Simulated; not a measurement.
# Si₂H₃ (doublet): one geometry, many settings at twist about Si1–Si2 = 180.0°

What do other methods and options give for Si₂H₃ (doublet) at this geometry, and how long do they take?

Program: an electronic-structure code, Gaussian basis. Level of theory: the settings change from run to run. These are calculated values, not measurements.

16 further runs of the same task are left out: 10 that didn't finish, 6 set aside as unsound or not needed.

## Step 1: The system

The geometry derives from a PBE0/def2-TZVP stationary point (not a proven minimum). One half is turned about the bond named; the halves are rigid.

5 atoms, charge 0, spin multiplicity 2.

Atoms are counted from 1 here; the program's logs count them from 0.

Bond lengths: Si1–Si2 2.282 Å, Si1–H3 1.492 Å, Si1–H4 1.491 Å, Si2–H5 1.528 Å. Angles: Si2–Si1–H3 129.4°, Si2–Si1–H4 123.7°, H3–Si1–H4 106.9°, Si1–Si2–H5 86.8°.

As a file:

```xyz
5
charge 0, multiplicity 2
Si    0.0000    0.0754    1.0875
Si    0.0000   -0.0250   -1.1920
H     0.0000    1.2685    1.9835
H     0.0000   -1.1281    1.9674
H     0.0000   -1.5450   -1.0385
```

## Step 2: CASSCF(1,9)/cc-pVDZ

Input file in.yaml:

```yaml
crystal:
  periodic: [false, false, false]
  atoms:
    - {symbol: Si, position_ang: [0.000000, 0.075412, 1.087456]}
    - {symbol: Si, position_ang: [0.000000, -0.025003, -1.191976]}
    - {symbol: H, position_ang: [0.000000, 1.268526, 1.983464]}
    - {symbol: H, position_ang: [0.000000, -1.128144, 1.967446]}
    - {symbol: H, position_ang: [0.000000, -1.545010, -1.038535]}
basis:
  gaussian: {orbitals: cc-pVDZ}
magnetization: {spin_polarized: false, initial_magnetization: 1}
correlation: {active_space: {window: {electrons: 1, orbitals: 9}}}
scf: {lower_state_search: off}
output: {forces: true}
```

Run with:

```bash
> dft run in.yaml --threads 1 --pin off --events-out ev --progress --plain --max-ram 2393MiB
```

Log:

```text
Functional definition: HF
  name "HF"
  cite "Fock, Z. Phys. 61, 126 (1930) doi:10.1007/BF01340294"
  parent pbe
  exchange = exact_x
  correlation = 0
these checks for a lower state are left out or cut short: stability, starts, cluster_reference, orbital_swaps, neighbouring_geometries, increment
497 factors; integrals over basis functions are off by at most 1.3e-3 eV
mean field evaluation 1: about -15768.6640 eV, gradient 9.9e0 eV
mean field evaluation 2: about -15768.6671 eV, gradient 9.9e0 eV
mean field evaluation 4: about -15769.3610 eV, gradient 9.7e-1 eV
mean field evaluation 8: about -15769.3775 eV, gradient 3.9e-3 eV
mean field -15769.37754046 eV, -579.5139357439 hartree, gradient 4.3e-6 eV, S^2 0.750000; 0 other end points of the search recorded, 0 dependent functions left out
reference -15769.37754046 eV, -579.5139357439 hartree; 16, 15 occupied and 35, 36 virtual orbitals, 497 factors
state -15769.37754046 eV, -579.5139357439 hartree
the calculation of the forces begins
Total energy: -15769.37754046 eV, -579.5139357439 hartree
Atom 0 at     0.000000     0.075412     1.087456 Å, force    -0.000000    -0.103070     0.538446 eV/Å
Atom 1 at     0.000000    -0.025003    -1.191976 Å, force    -0.000000    -0.027614    -0.210825 eV/Å
Atom 2 at     0.000000     1.268526     1.983464 Å, force     0.000000     0.021069    -0.194577 eV/Å
Atom 3 at     0.000000    -1.128144     1.967446 Å, force     0.000000     0.048177    -0.026396 eV/Å
Atom 4 at     0.000000    -1.545010    -1.038535 Å, force     0.000000     0.061437    -0.106648 eV/Å
Dipole moment:     0.000000    -0.014459     0.229390 e Å
Checks for a lower state left out: stability, starts, cluster_reference, orbital_swaps, neighbouring_geometries, increment
```

It took 0.45 s on 1 thread of Intel Xeon Platinum 8488C, shared host.

From the report: 9 determinants; active occupations 1.00, 0.00, 0.00, 0.00, 0.00, 0.00, 0.00, 0.00, 0.00. With so small a space the active step adds no correlation: the energy is the mean field's.

## Step 3: CCSD on UHF/def2-mTZVP

in.yaml: that of step 2 with these lines changed.

```diff
@@ -9,6 +9,4 @@
 basis:
-  gaussian: {orbitals: cc-pVDZ}
-magnetization: {spin_polarized: false, initial_magnetization: 1}
-correlation: {active_space: {window: {electrons: 1, orbitals: 9}}}
-scf: {lower_state_search: off}
-output: {forces: true}
+  gaussian: {orbitals: def2-mTZVP}
+magnetization: {spin_polarized: true, initial_magnetization: 1}
+correlation: {method: ccsd, electrons: valence}
```

Launched as before.

Log, shortened:

```text
Functional definition: HF
  name "HF"
  cite "Fock, Z. Phys. 61, 126 (1930) doi:10.1007/BF01340294"
  parent pbe
[...]
473 factors; integrals over basis functions are off by at most 9.1e-4 eV
[...]
mean field -15769.29066093 eV, -579.5107429802 hartree, gradient 4.9e-6 eV, S^2 0.763496; 6 other end points of the search recorded, 0 dependent functions left out
determinant -15769.29066093 eV, -579.5107429802 hartree, with singles and doubles -15774.09072800 eV, -579.6871421911 hartree
determinant -15767.99905164 eV, -579.4632772142 hartree, with singles and doubles -15773.22907727 eV, -579.6554771112 hartree
determinant -15766.88520710 eV, -579.4223441823 hartree, with singles and doubles -15771.57357402 eV, -579.5946384888 hartree
determinant -15765.94797054 eV, -579.3879013738 hartree, with singles and doubles -15771.02899672 eV, -579.5746256420 hartree
10 core orbitals not correlated: weight in the atoms' cores, before any rotation towards them, 1.000 or more for the frozen orbitals, at most 0.000 for the correlated occupied ones
reference -15769.29066093 eV, -579.5107429802 hartree; 6, 5 occupied and 37, 38 virtual orbitals, 473 factors
second order -3.78443336 eV of doubles, -0.00000000 eV of singles
cycle   1  -4.78095573 eV  change   -1.2e-1 eV  update   2.0e-2
[...]
cycle   9  -4.79882409 eV  change    9.6e-6 eV  update   6.6e-6
Total energy: -15774.08948502 eV, -579.6870965128 hartree
```

Wall time 2.2 s (1 thread of Intel Xeon Platinum 8488C, shared host).

From the report: ⟨S²⟩ of the determinant 0.763 (pure doublet: 0.75); correlation -4.7988 eV; T1 0.020; largest double amplitude 0.05.

## Step 4: CCSD(T)/6-31G*

in.yaml: that of step 3 with these lines changed.

```diff
@@ -9,4 +9,6 @@
 basis:
-  gaussian: {orbitals: def2-mTZVP}
+  gaussian: {orbitals: "6-31G*"}
 magnetization: {spin_polarized: true, initial_magnetization: 1}
-correlation: {method: ccsd, electrons: valence}
+hamiltonian: {xc: {name: B3LYP}}
+correlation: {method: ccsd_t, electrons: valence}
+output: {forces: true}
```

Launched as before.

Log, shortened:

```text
Functional definition: B3LYP
  name "B3LYP"
  cite "Stephens, Devlin, Chabalowski & Frisch, J. Phys. Chem. 98, 11623 (1994) doi:10.1021/j100096a001"
  cite "Becke, Phys. Rev. A 38, 3098 (1988) doi:10.1103/PhysRevA.38.3098"
  cite "Lee, Yang & Parr, Phys. Rev. B 37, 785 (1988) doi:10.1103/PhysRevB.37.785"
  cite "Vosko, Wilk & Nusair, Can. J. Phys. 58, 1200 (1980) doi:10.1139/p80-159"
[...]
426 factors; integrals over basis functions are off by at most 1.2e-3 eV
[...]
mean field -15801.40930726 eV, -580.6910814618 hartree, gradient 4.4e-6 eV, S^2 0.753247; 2 other end points of the search recorded, 0 dependent functions left out
10 core orbitals not correlated: weight in the atoms' cores, before any rotation towards them, 1.000 or more for the frozen orbitals, at most 0.000 for the correlated occupied ones
reference -15768.02477499 eV, -579.4642225299 hartree; 6, 5 occupied and 28, 29 virtual orbitals, 426 factors
second order -4.06743311 eV of doubles, -0.19362367 eV of singles
cycle   1  -4.84285928 eV  change   -5.9e-1 eV  update   6.9e-2
[...]
cycle  14  -5.10961030 eV  change    4.0e-7 eV  update   3.2e-7
perturbative correction -0.17691093 eV, -0.0065013567 hartree
[...]
Total energy: -15773.31129622 eV, -579.6584986017 hartree
Atom 0 at     0.000000     0.075412     1.087456 Å, force     0.000000    -0.178487     0.241649 eV/Å
Atom 1 at     0.000000    -0.025003    -1.191976 Å, force    -0.000000     0.204757    -0.295771 eV/Å
Atom 2 at     0.000000     1.268526     1.983464 Å, force    -0.000000     0.157003    -0.077904 eV/Å
Atom 3 at     0.000000    -1.128144     1.967446 Å, force     0.000000    -0.095661     0.127647 eV/Å
Atom 4 at     0.000000    -1.545010    -1.038535 Å, force     0.000000    -0.087612     0.004379 eV/Å
Dipole moment:     0.000000    -0.026851     0.194002 e Å
```

Run time: 3.8 s. Hardware: 1 thread of Intel Xeon Platinum 8488C, shared host.

From the report: ⟨S²⟩ of the determinant 0.753 (pure doublet: 0.75); correlation -5.2865 eV; T1 0.015; largest double amplitude 0.06. The orbitals are Kohn-Sham ones, so correlation energy and T1 don't compare with those on Hartree-Fock orbitals.

## Step 5: HF/cc-pVDZ

in.yaml: that of step 4 with these lines changed.

```diff
@@ -9,6 +9,5 @@
 basis:
-  gaussian: {orbitals: "6-31G*"}
-magnetization: {spin_polarized: true, initial_magnetization: 1}
-hamiltonian: {xc: {name: B3LYP}}
-correlation: {method: ccsd_t, electrons: valence}
-output: {forces: true}
+  gaussian: {orbitals: cc-pVDZ}
+magnetization: {spin_polarized: false, initial_magnetization: 1}
+hamiltonian: {xc: hf}
+output: {forces: true, orbitals: {seedname: orbitals}}
```

Same command.

Log, shortened:

```text
Functional definition: HF
  name "HF"
  cite "Fock, Z. Phys. 61, 126 (1930) doi:10.1007/BF01340294"
  parent pbe
[...]
497 factors; integrals over basis functions are off by at most 1.3e-3 eV
[...]
mean field -15769.37754046 eV, -579.5139357439 hartree, gradient 9.4e-6 eV, S^2 0.750000; 0 other end points of the search recorded, 0 dependent functions left out
[...]
reference -15769.37754046 eV, -579.5139357439 hartree; 16, 15 occupied and 35, 36 virtual orbitals, 497 factors
Total energy: -15769.37754046 eV, -579.5139357439 hartree
Atom 0 at     0.000000     0.075412     1.087456 Å, force     0.000000    -0.103070     0.538446 eV/Å
Atom 1 at     0.000000    -0.025003    -1.191976 Å, force    -0.000000    -0.027614    -0.210825 eV/Å
Atom 2 at     0.000000     1.268526     1.983464 Å, force    -0.000000     0.021069    -0.194577 eV/Å
Atom 3 at     0.000000    -1.128144     1.967446 Å, force    -0.000000     0.048177    -0.026396 eV/Å
Atom 4 at     0.000000    -1.545010    -1.038535 Å, force     0.000000     0.061437    -0.106648 eV/Å
Dipole moment:     0.000000    -0.014459     0.229390 e Å
```

It took 0.48 s on 1 thread of Intel Xeon Platinum 8488C, shared host.

## Step 6: HF/def2-SVP

in.yaml: that of step 5 with these lines changed.

```diff
@@ -9,5 +9,6 @@
 basis:
-  gaussian: {orbitals: cc-pVDZ}
-magnetization: {spin_polarized: false, initial_magnetization: 1}
+  gaussian: {orbitals: def2-SVP, fitting: {mean_field: def2-universal-jkfit}, point_charges: [{charge: 0.50, position_ang: [4.392, -0.124, -0.735]}]}
+magnetization: {spin_polarized: true, initial_magnetization: 1}
 hamiltonian: {xc: hf}
-output: {forces: true, orbitals: {seedname: orbitals}}
+scf: {lower_state_search: light}
+output: {orbitals: {seedname: orbitals}}
```

Same command.

Log:

```text
Functional definition: HF
  name "HF"
  cite "Fock, Z. Phys. 61, 126 (1930) doi:10.1007/BF01340294"
  parent pbe
  exchange = exact_x
  correlation = 0
310 factors; integrals over basis functions are off by at most 3.9e-1 eV
mean field evaluation 1: about -15763.5725 eV, gradient 7.6e0 eV
mean field evaluation 2: about -15764.2167 eV, gradient 2.4e0 eV
mean field evaluation 4: about -15764.3210 eV, gradient 4.3e-1 eV
mean field evaluation 8: about -15764.3402 eV, gradient 8.5e-4 eV
mean field evaluation 16: about -15764.3008 eV, gradient 4.5e-1 eV
mean field evaluation 32: about -15764.2344 eV, gradient 7.8e-1 eV
mean field evaluation 64: about -15763.1850 eV, gradient 2.0e-1 eV
mean field -15764.34019166 eV, -579.3288165900 hartree, gradient 7.8e-6 eV, S^2 0.822540; 1 other end points of the search recorded, 0 dependent functions left out
reference -15764.34019166 eV, -579.3288165900 hartree; 16, 15 occupied and 35, 36 virtual orbitals, 310 factors
Total energy: -15764.34019166 eV, -579.3288165900 hartree
```

It took 0.72 s on 1 thread of Intel Xeon Platinum 8488C, shared host.

From the report: ⟨S²⟩ of the determinant 0.823 (pure doublet: 0.75).

## Step 7: CCSD/6-31G*

Input file in.yaml:

```yaml
crystal:
  periodic: [false, false, false]
  atoms:
    - {symbol: Si, position_ang: [0.000000, 0.075412, 1.087456]}
    - {symbol: Si, position_ang: [0.000000, -0.025003, -1.191976]}
    - {symbol: H, position_ang: [0.000000, 1.268526, 1.983464]}
    - {symbol: H, position_ang: [0.000000, -1.128144, 1.967446]}
    - {symbol: H, position_ang: [0.000000, -1.545010, -1.038535]}
basis:
  gaussian: {orbitals: "6-31G*", point_charges: [{charge: 1.00, position_ang: [3.079, -0.857, 0.222]}]}
magnetization: {spin_polarized: true, initial_magnetization: 1}
hamiltonian: {xc: {name: r2SCAN}}
correlation: {method: ccsd, electrons: outside_noble_gas, diis_vectors: 1}
```

Launched as before.

Log, shortened:

```text
Functional definition: r2SCAN
  name "r2SCAN"
  cite "Furness, Kaplan, Ning, Perdew & Sun, J. Phys. Chem. Lett. 11, 8208 (2020) doi:10.1021/acs.jpclett.0c02405"
  cite "Furness, Kaplan, Ning, Perdew & Sun, J. Phys. Chem. Lett. 11, 9248 (2020) doi:10.1021/acs.jpclett.0c03077"
  parent r2scan
[...]
426 factors; integrals over basis functions are off by at most 1.2e-3 eV
[...]
mean field -15798.81305038 eV, -580.5956707813 hartree, gradient 2.9e-6 eV, S^2 0.808345; 4 other end points of the search recorded, 0 dependent functions left out
10 core orbitals not correlated: weight in the atoms' cores, before any rotation towards them, 1.000 or more for the frozen orbitals, at most 0.000 for the correlated occupied ones
reference -15768.12121281 eV, -579.4677665542 hartree; 6, 5 occupied and 28, 29 virtual orbitals, 426 factors
second order -4.09402600 eV of doubles, -0.21606888 eV of singles
cycle   1  -4.85412955 eV  change   -5.5e-1 eV  update   7.1e-2
[...]
cycle  38  -5.16038968 eV  change   -3.8e-6 eV  update   6.5e-6
Total energy: -15773.28160249 eV, -579.6574073771 hartree
```

Run time: 4.7 s. Hardware: 1 thread of Intel Xeon Platinum 8488C, shared host.

From the report: ⟨S²⟩ of the determinant 0.808 (pure doublet: 0.75); correlation -5.1604 eV; T1 0.048; largest double amplitude 0.07. The orbitals are Kohn-Sham ones, so correlation energy and T1 don't compare with those on Hartree-Fock orbitals.

## Step 8: MP2 on ROHF/cc-pVDZ

Input file in.yaml:

```yaml
crystal:
  periodic: [false, false, false]
  atoms:
    - {symbol: Si, position_ang: [0.000000, 0.075412, 1.087456]}
    - {symbol: Si, position_ang: [0.000000, -0.025003, -1.191976]}
    - {symbol: H, position_ang: [0.000000, 1.268526, 1.983464]}
    - {symbol: H, position_ang: [0.000000, -1.128144, 1.967446]}
    - {symbol: H, position_ang: [0.000000, -1.545010, -1.038535]}
basis:
  gaussian: {orbitals: cc-pVDZ}
magnetization: {spin_polarized: false, initial_magnetization: 1}
correlation: {method: mp2, electrons: outside_noble_gas}
```

Same command.

Log, shortened:

```text
Functional definition: HF
  name "HF"
  cite "Fock, Z. Phys. 61, 126 (1930) doi:10.1007/BF01340294"
  parent pbe
[...]
497 factors; integrals over basis functions are off by at most 1.3e-3 eV
[...]
mean field -15769.37754046 eV, -579.5139357439 hartree, gradient 4.3e-6 eV, S^2 0.750000; 3 other end points of the search recorded, 0 dependent functions left out
[...]
10 core orbitals not correlated: weight in the atoms' cores, before any rotation towards them, 1.000 or more for the frozen orbitals, at most 0.000 for the correlated occupied ones
reference -15769.37754046 eV, -579.5139357439 hartree; 6, 5 occupied and 35, 36 virtual orbitals, 497 factors
second order -4.71391196 eV of doubles, -0.03979113 eV of singles
Total energy: -15774.13124355 eV, -579.6886311103 hartree
```

It took 1.2 s on 1 thread of Intel Xeon Platinum 8488C, shared host.

## Step 9: CCSD on UHF/6-31G*

in.yaml: that of step 8 with these lines changed.

```diff
@@ -9,4 +9,4 @@
 basis:
-  gaussian: {orbitals: cc-pVDZ}
-magnetization: {spin_polarized: false, initial_magnetization: 1}
-correlation: {method: mp2, electrons: outside_noble_gas}
+  gaussian: {orbitals: "6-31G*"}
+magnetization: {spin_polarized: true, initial_magnetization: 1}
+correlation: {method: ccsd, electrons: outside_noble_gas}
```

Same command.

Log, shortened:

```text
Functional definition: HF
  name "HF"
  cite "Fock, Z. Phys. 61, 126 (1930) doi:10.1007/BF01340294"
  parent pbe
[...]
426 factors; integrals over basis functions are off by at most 1.2e-3 eV
[...]
mean field -15768.42174751 eV, -579.4788110008 hartree, gradient 2.5e-10 eV, S^2 0.764401; 8 other end points of the search recorded, 0 dependent functions left out
determinant -15768.42174751 eV, -579.4788110008 hartree, with singles and doubles -15773.26596474 eV, -579.6568327005 hartree
determinant -15767.11893235 eV, -579.4309334268 hartree, with singles and doubles -15772.37701067 eV, -579.6241642410 hartree
determinant -15765.99667173 eV, -579.3896911098 hartree, with singles and doubles -15770.72076254 eV, -579.5632982449 hartree
determinant -15765.07221107 eV, -579.3557178070 hartree, with singles and doubles -15770.19633043 eV, -579.5440257202 hartree
determinant -15768.42174737 eV, -579.4788109959 hartree, with singles and doubles -15773.26609495 eV, -579.6568374856 hartree
determinant -15768.42174751 eV, -579.4788110008 hartree, with singles and doubles -15773.26592209 eV, -579.6568311330 hartree
determinant -15768.42174737 eV, -579.4788109959 hartree, with singles and doubles -15773.26593639 eV, -579.6568316587 hartree
10 core orbitals not correlated: weight in the atoms' cores, before any rotation towards them, 1.000 or more for the frozen orbitals, at most 0.000 for the correlated occupied ones
reference -15768.42174737 eV, -579.4788109959 hartree; 6, 5 occupied and 28, 29 virtual orbitals, 426 factors
second order -3.80011604 eV of doubles, -0.00000000 eV of singles
cycle   1  -4.84418796 eV  change    1.1e-6 eV  update   3.2e-6
Total energy: -15773.26593534 eV, -579.6568316199 hartree
```

Wall time 2.9 s (1 thread of Intel Xeon Platinum 8488C, shared host).

From the report: ⟨S²⟩ of the determinant 0.764 (pure doublet: 0.75); correlation -4.8442 eV; T1 0.019; largest double amplitude 0.06.

## Step 10: BCCD(T) on ROHF/cc-pVDZ

in.yaml: that of step 9 with these lines changed.

```diff
@@ -9,4 +9,6 @@
 basis:
-  gaussian: {orbitals: "6-31G*"}
-magnetization: {spin_polarized: true, initial_magnetization: 1}
-correlation: {method: ccsd, electrons: outside_noble_gas}
+  gaussian: {orbitals: cc-pVDZ}
+magnetization: {spin_polarized: false, initial_magnetization: 1}
+correlation: {method: bccd_t, electrons: outside_noble_gas}
+accuracy: high
+output: {forces: true}
```

The command is unchanged.

Log, shortened:

```text
Functional definition: HF
  name "HF"
  cite "Fock, Z. Phys. 61, 126 (1930) doi:10.1007/BF01340294"
  parent pbe
[...]
1119 factors; integrals over basis functions are off by at most 3.0e-9 eV
[...]
mean field -15769.37758962 eV, -579.5139375504 hartree, gradient 2.4e-8 eV, S^2 0.750000; 4 other end points of the search recorded, 0 dependent functions left out
[...]
determinant -15769.37758962 eV, -579.5139375504 hartree, with singles and doubles -15775.27850889 eV, -579.7307923339 hartree
determinant -15768.12257341 eV, -579.4678165554 hartree, with singles and doubles -15774.33794508 eV, -579.6962272513 hartree
determinant -15765.96111598 eV, -579.3883844601 hartree, with singles and doubles -15772.16815799 eV, -579.6164890468 hartree
10 core orbitals not correlated: weight in the atoms' cores, before any rotation towards them, 1.000 or more for the frozen orbitals, at most 0.000 for the correlated occupied ones
reference -15769.37758962 eV, -579.5139375504 hartree; 6, 5 occupied and 35, 36 virtual orbitals, 1119 factors
second order -4.71395514 eV of doubles, -0.03979118 eV of singles
cycle   1  -5.89738189 eV  change    3.5e-3 eV  update   3.6e-3
[...]
cycle  21  -5.89572441 eV  change   2.7e-10 eV  update  5.5e-10
perturbative correction -0.19311105 eV, -0.0070967001 hartree
[...]
Total energy: -15775.46642508 eV, -579.7376981264 hartree
Atom 0 at     0.000000     0.075412     1.087456 Å, force     0.000000    -0.196929     0.442622 eV/Å
Atom 1 at     0.000000    -0.025003    -1.191976 Å, force    -0.000000     0.241704    -0.582395 eV/Å
Atom 2 at     0.000000     1.268526     1.983464 Å, force     0.000000     0.139291    -0.051837 eV/Å
Atom 3 at     0.000000    -1.128144     1.967446 Å, force    -0.000000    -0.071620     0.152920 eV/Å
Atom 4 at     0.000000    -1.545010    -1.038535 Å, force     0.000000    -0.112445     0.038691 eV/Å
Dipole moment:     0.000000     0.002713     0.201429 e Å
```

Run time: 14 s. Hardware: 1 thread of Intel Xeon Platinum 8488C, shared host; peak memory 0.39 GiB.

From the report: correlation -6.0888 eV; largest double amplitude 0.06.

## Step 11: All runs side by side

Where basis and cores are those of an earlier UCCSDT(Q)/cc-pVDZ run (-15775.5160 eV), and the state is the same kind, the miss against it is given.

```
                                                  level         correlated  functions  energy (eV)  from UCCSDT(Q) (meV)    time
                                    CASSCF(1,9)/cc-pVDZ                            51  -15769.3775                6138.4  0.45 s
                                 CCSD on UHF/def2-mTZVP            valence         53  -15774.0895                         2.2 s
                     CCSD(T)/6-31G* (on B3LYP orbitals)            valence         44  -15773.3113                         3.8 s
                                             HF/cc-pVDZ                            51  -15769.3775                6138.4  0.48 s
                    HF/def2-SVP (beside a point charge)                            51  -15764.3402                        0.72 s
CCSD/6-31G* (beside a point charge, on r2SCAN orbitals)  outside noble gas         44  -15773.2816                         4.7 s
                                    MP2 on ROHF/cc-pVDZ  outside noble gas         51  -15774.1312                1384.7   1.2 s
                                     CCSD on UHF/6-31G*  outside noble gas         44  -15773.2659                         2.9 s
                                BCCD(T) on ROHF/cc-pVDZ  outside noble gas         51  -15775.4664                  49.5    14 s
```

## Step 12: Results

| quantity | value |
| --- | --- |
| runs | 9 |
| quickest | CASSCF(1,9)/cc-pVDZ, 0.45 s |
| slowest | BCCD(T) on ROHF/cc-pVDZ, 14 s |

Total energies in different bases, with other cores or another treatment of relativity can't be set against each other. BCCD(T) on ROHF/cc-pVDZ took 31 times as long as CASSCF(1,9)/cc-pVDZ; the jobs differ in more than the method. Among the correlated runs with a miss given, it spans +50 to +1385 meV. Hartree-Fock, CASSCF and CASCI lack dynamic correlation by design.
